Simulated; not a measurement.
# H₄OSSi: a spread of methods and bases, part 2 of 2

Gaussian basis; the settings change from run to run. Earlier steps stand in the parts before.

### Step 7. wB97X-V/aug-cc-pVDZ

This run has multiplicity 3.

in.yaml reads:

```yaml
crystal:
  periodic: [false, false, false]
  atoms:
    - {symbol: O, position_ang: [-1.434573, -0.381955, 0.184855]}
    - {symbol: Si, position_ang: [-0.047545, 0.496498, 0.172960]}
    - {symbol: S, position_ang: [1.565255, -0.475672, -0.828761]}
    - {symbol: H, position_ang: [-1.745321, -0.722394, -0.656092]}
    - {symbol: H, position_ang: [-0.184935, 1.770495, -0.576251]}
    - {symbol: H, position_ang: [0.257218, 0.727894, 1.600361]}
    - {symbol: H, position_ang: [1.651104, -1.482966, 0.057228]}
basis:
  gaussian: {orbitals: aug-cc-pVDZ}
magnetization: {spin_polarized: true, initial_magnetization: 2}
hamiltonian: {xc: {name: wB97X-V}}
output: {forces: true}
```

Run with:

```
dft run in.yaml --threads 2 --pin off --events-out ev --progress --plain --max-ram 4352MiB
```

The log of the run, cut to the lines that bear on the results:

```text
Functional definition: wB97X-V
  name "wB97X-V"
  cite "Mardirossian & Head-Gordon, Phys. Chem. Chem. Phys. 16, 9904 (2014) doi:10.1039/C3CP54374A"
  cite "Becke, J. Chem. Phys. 107, 8554 (1997) doi:10.1063/1.475007"
  cite "Vydrov & Van Voorhis, J. Chem. Phys. 133, 244103 (2010) doi:10.1063/1.3521275"
[...]
      + integral(e_c_pw_opposite_spin*poly(b97_u_opposite, cos0, cos1)) + vv10(b, c)
1114 factors; integrals over basis functions are off by at most 7.2e-4 eV
429 factors; integrals over basis functions are off by at most 1.4e-5 eV
[...]
mean field -20817.68251544 eV, -765.0357217104 hartree, gradient 2.5e-5 eV, S^2 2.004896; 6 other end points of the search recorded, 0 dependent functions left out
[...]
reference -20817.68251745 eV, -765.0357217841 hartree; 22, 20 occupied and 91, 93 virtual orbitals, 1114 factors
Total energy: -20817.68251745 eV, -765.0357217841 hartree
Atom 0 at    -1.434573    -0.381955     0.184855 Å, force    -0.640882    -0.825514    -0.149254 eV/Å
Atom 1 at    -0.047545     0.496498     0.172960 Å, force    -0.341327     1.757370     0.488664 eV/Å
Atom 2 at     1.565255    -0.475672    -0.828761 Å, force     0.452778     3.402908    -4.258869 eV/Å
Atom 3 at    -1.745321    -0.722394    -0.656092 Å, force    -0.234169    -0.093322    -0.165913 eV/Å
Atom 4 at    -0.184935     1.770495    -0.576251 Å, force    -0.016764     0.056752     0.004486 eV/Å
Atom 5 at     0.257218     0.727894     1.600361 Å, force     0.396907    -0.169984     0.203525 eV/Å
Atom 6 at     1.651104    -1.482966     0.057228 Å, force     0.383457    -4.128211     3.877362 eV/Å
Dipole moment:    -0.268223     0.412285    -0.362811 e Å
```

Wall time 34 s (2 threads of AMD EPYC, shared host); peak memory 0.5 GiB.

Largest force 5.677 eV/Å, dipole 2.94 D, ⟨S²⟩ 2.005.

### Step 8. B3LYP/def2-TZVPD

This run has a grid of angular degree 23, D3(BJ) dispersion.

Changes to in.yaml since step 7:

```diff
@@ -11,5 +11,4 @@
 basis:
-  gaussian: {orbitals: aug-cc-pVDZ}
-magnetization: {spin_polarized: true, initial_magnetization: 2}
-hamiltonian: {xc: {name: wB97X-V}}
+  gaussian: {orbitals: def2-TZVPD, final_grid: {core_spheres: 8, valence_spheres: 7, degree: 23}}
+hamiltonian: {xc: {name: B3LYP}, dispersion: d3bj}
 output: {forces: true}
```

Same command.

The log of the run, cut to the lines that bear on the results:

```text
Functional definition: B3LYP
  name "B3LYP"
  cite "Stephens, Devlin, Chabalowski & Frisch, J. Phys. Chem. 98, 11623 (1994) doi:10.1021/j100096a001"
  cite "Becke, Phys. Rev. A 38, 3098 (1988) doi:10.1103/PhysRevA.38.3098"
  cite "Lee, Yang & Parr, Phys. Rev. B 37, 785 (1988) doi:10.1103/PhysRevB.37.785"
  cite "Vosko, Wilk & Nusair, Can. J. Phys. 58, 1200 (1980) doi:10.1139/p80-159"
[...]
973 factors; their error is unknown
[...]
mean field -20830.00819134 eV, -765.4886819450 hartree, gradient 6.3e-5 eV, S^2 0.000000; 0 other end points of the search recorded, 0 dependent functions left out
[...]
reference -20830.00848149 eV, -765.4886926079 hartree; 21, 21 occupied and 144, 144 virtual orbitals, 973 factors
Total energy: -20830.25972353 eV, -765.4979255825 hartree
Atom 0 at    -1.434573    -0.381955     0.184855 Å, force    -0.088730    -0.038197     0.073125 eV/Å
Atom 1 at    -0.047545     0.496498     0.172960 Å, force     0.058305     0.315057     0.152457 eV/Å
Atom 2 at     1.565255    -0.475672    -0.828761 Å, force     0.126238    -0.078348    -0.077657 eV/Å
Atom 3 at    -1.745321    -0.722394    -0.656092 Å, force    -0.091625    -0.078722    -0.106981 eV/Å
Atom 4 at    -0.184935     1.770495    -0.576251 Å, force    -0.004537    -0.076007     0.049719 eV/Å
Atom 5 at     0.257218     0.727894     1.600361 Å, force    -0.021548    -0.011801    -0.089271 eV/Å
Atom 6 at     1.651104    -1.482966     0.057228 Å, force     0.021896    -0.031982    -0.001391 eV/Å
Dipole moment:    -0.091871    -0.084001    -0.085284 e Å
```

Run time: 5.5 s. Hardware: 2 threads of AMD EPYC, shared host.

Largest force 0.355 eV/Å, dipole 0.72 D.

### Step 9. CAM-B3LYP/aug-cc-pVTZ

Set apart from the defaults: D3(BJ) dispersion, the search for lower states set to full.

Changes to in.yaml since step 8:

```diff
@@ -11,4 +11,5 @@
 basis:
-  gaussian: {orbitals: def2-TZVPD, final_grid: {core_spheres: 8, valence_spheres: 7, degree: 23}}
-hamiltonian: {xc: {name: B3LYP}, dispersion: d3bj}
+  gaussian: {orbitals: aug-cc-pVTZ}
+hamiltonian: {xc: {name: CAM-B3LYP}, dispersion: d3bj}
+scf: {lower_state_search: full}
 output: {forces: true}
```

The command is unchanged.

The log of the run, cut to the lines that bear on the results:

```text
Functional definition: CAM-B3LYP
  name "CAM-B3LYP"
  cite "Yanai, Tew & Handy, Chem. Phys. Lett. 393, 51 (2004) doi:10.1016/j.cplett.2004.06.011"
  cite "Iikura, Tsuneda, Yanai & Hirao, J. Chem. Phys. 115, 3540 (2001) doi:10.1063/1.1383587"
  cite "Becke, Phys. Rev. A 38, 3098 (1988) doi:10.1103/PhysRevA.38.3098"
  cite "Lee, Yang & Parr, Phys. Rev. B 37, 785 (1988) doi:10.1103/PhysRevB.37.785"
  cite "Vosko, Wilk & Nusair, Can. J. Phys. 58, 1200 (1980) doi:10.1139/p80-159"
[...]
  # Exact exchange under (alpha + beta erf(omega r))/r, Becke's under what is left of 1/r.
[...]
1167 factors; their error is unknown
410 factors; integrals over basis functions are off by at most 3.1e-5 eV
[...]
mean field -20828.73799894 eV, -765.4420032353 hartree, gradient 9.4e-6 eV, S^2 0.000000; 0 other end points of the search recorded, 0 dependent functions left out
[...]
reference -20828.73813582 eV, -765.4420082656 hartree; 21, 21 occupied and 217, 217 virtual orbitals, 1167 factors
Total energy: -20828.85213366 eV, -765.4461976090 hartree
Atom 0 at    -1.434573    -0.381955     0.184855 Å, force    -0.123627    -0.104787    -0.095782 eV/Å
Atom 1 at    -0.047545     0.496498     0.172960 Å, force     0.110256     0.343923     0.142608 eV/Å
Atom 2 at     1.565255    -0.475672    -0.828761 Å, force     0.062035    -0.114866     0.014462 eV/Å
Atom 3 at    -1.745321    -0.722394    -0.656092 Å, force    -0.057991    -0.031395     0.032347 eV/Å
Atom 4 at    -0.184935     1.770495    -0.576251 Å, force    -0.013139    -0.086490     0.058375 eV/Å
Atom 5 at     0.257218     0.727894     1.600361 Å, force    -0.009662    -0.015768    -0.101711 eV/Å
Atom 6 at     1.651104    -1.482966     0.057228 Å, force     0.032129     0.009384    -0.050299 eV/Å
Dipole moment:    -0.094289    -0.077230    -0.077285 e Å
```

It took 18 s on 2 threads of AMD EPYC, shared host; peak memory 0.8 GiB.

Largest force 0.388 eV/Å, dipole 0.69 D.

### Step 10. wB97X-V/ANO-RCC-VTZP

Set apart from the defaults: charge +1, multiplicity 2, coordinates scaled by 1.25, a grid of angular degree 11.

in.yaml reads:

```yaml
crystal:
  periodic: [false, false, false]
  atoms:
    - {symbol: O, position_ang: [-1.793217, -0.477444, 0.231069]}
    - {symbol: Si, position_ang: [-0.059432, 0.620622, 0.216200]}
    - {symbol: S, position_ang: [1.956568, -0.594590, -1.035951]}
    - {symbol: H, position_ang: [-2.181651, -0.902992, -0.820115]}
    - {symbol: H, position_ang: [-0.231169, 2.213119, -0.720314]}
    - {symbol: H, position_ang: [0.321522, 0.909868, 2.000451]}
    - {symbol: H, position_ang: [2.063880, -1.853707, 0.071535]}
basis:
  gaussian: {orbitals: ANO-RCC-VTZP, final_grid: {core_spheres: 5, valence_spheres: 4, degree: 11}}
total_charge: 1
magnetization: {spin_polarized: true, initial_magnetization: 1}
hamiltonian: {xc: {name: wB97X-V}}
output: {forces: true}
```

The command is unchanged.

The log of the run, cut to the lines that bear on the results:

```text
Functional definition: wB97X-V
  name "wB97X-V"
  cite "Mardirossian & Head-Gordon, Phys. Chem. Chem. Phys. 16, 9904 (2014) doi:10.1039/C3CP54374A"
  cite "Becke, J. Chem. Phys. 107, 8554 (1997) doi:10.1063/1.475007"
  cite "Vydrov & Van Voorhis, J. Chem. Phys. 133, 244103 (2010) doi:10.1063/1.3521275"
[...]
      + integral(e_c_pw_opposite_spin*poly(b97_u_opposite, cos0, cos1)) + vv10(b, c)
1144 factors; their error is unknown
305 factors; integrals over basis functions are off by at most 3.5e-5 eV
[...]
mean field -20857.83504460 eV, -766.5112999406 hartree, gradient 4.8e-5 eV, S^2 0.756597; 2 other end points of the search recorded, 0 dependent functions left out
[...]
reference -20857.83504222 eV, -766.5112998531 hartree; 21, 20 occupied and 133, 134 virtual orbitals, 1144 factors
Total energy: -20857.83504222 eV, -766.5112998531 hartree
Relativity: scalar
Atom 0 at    -1.793217    -0.477444     0.231069 Å, force     2.691288     0.438793    -4.747847 eV/Å
Atom 1 at    -0.059432     0.620622     0.216200 Å, force    -3.659583     0.551582     0.975451 eV/Å
Atom 2 at     1.956568    -0.594590    -1.035951 Å, force    -0.978607    -2.302994     3.400112 eV/Å
Atom 3 at    -2.181651    -0.902992    -0.820115 Å, force     2.162528     2.282536     4.830886 eV/Å
Atom 4 at    -0.231169     2.213119    -0.720314 Å, force     0.485001    -3.080864     1.462347 eV/Å
Atom 5 at     0.321522     0.909868     2.000451 Å, force    -0.445966    -0.831625    -3.328946 eV/Å
Atom 6 at     2.063880    -1.853707     0.071535 Å, force    -0.254661     2.942571    -2.592003 eV/Å
Dipole moment:     0.664995    -0.055853    -0.197878 e Å
```

Wall time 34 s (2 threads of AMD EPYC, shared host); peak memory 0.57 GiB.

Largest force 5.764 eV/Å, ⟨S²⟩ 0.757.

### Step 11. The runs in one table

```csv
level,charge,multiplicity,geometry,functions,energy (eV),time
HSE06/cc-pVDZ,0,1,shaken,70,-20811.996,9 s
B3LYP5/6-31++G**,0,3,relaxed,89,-20817.338,14 s
r2SCAN/6-31G*,0,1,shaken,61,-20821.023,3.8 s
LC-wPBE/def2-TZVP,0,1,scaled,129,-20821.644,3.1 s
LC-wPBE/def2-SVPD,0,1,relaxed,106,-20813.234,2.9 s
wB97X-V/aug-cc-pVDZ,0,3,relaxed,113,-20817.683,34 s
B3LYP/def2-TZVPD,0,1,relaxed,165,-20830.260,5.5 s
CAM-B3LYP/aug-cc-pVTZ,0,1,relaxed,238,-20828.852,18 s
wB97X-V/ANO-RCC-VTZP,1,2,scaled,154,-20857.835,34 s
```

### Step 12. Summary of results

This closing draws on all 2 parts.

| quantity | value |
| --- | --- |
| runs | 9 |
| quickest | LC-wPBE/def2-SVPD, 2.9 s |
| slowest | wB97X-V/aug-cc-pVDZ, 34 s |
| spread of total energies, same state and geometry | 17.0 eV |
| dipole, same state and geometry | 0.69 to 0.72 D |

What this shows: Run time spans a factor of 12, from LC-wPBE/def2-SVPD to wB97X-V/aug-cc-pVDZ. The jobs differ in tasks and options as well as level. Total energies at one charge and spin differ by 17 eV between levels, so only differences within one level mean anything. At the PBE0-D4/def2-TZVP geometry and in the same state, runs without warnings or point charges leave forces up to 0.90 eV/Å (LC-wPBE/def2-SVPD), against 19.3 eV/Å where the atoms were moved. At that geometry and state the dipole changes by 5 % between the lowest and highest value.
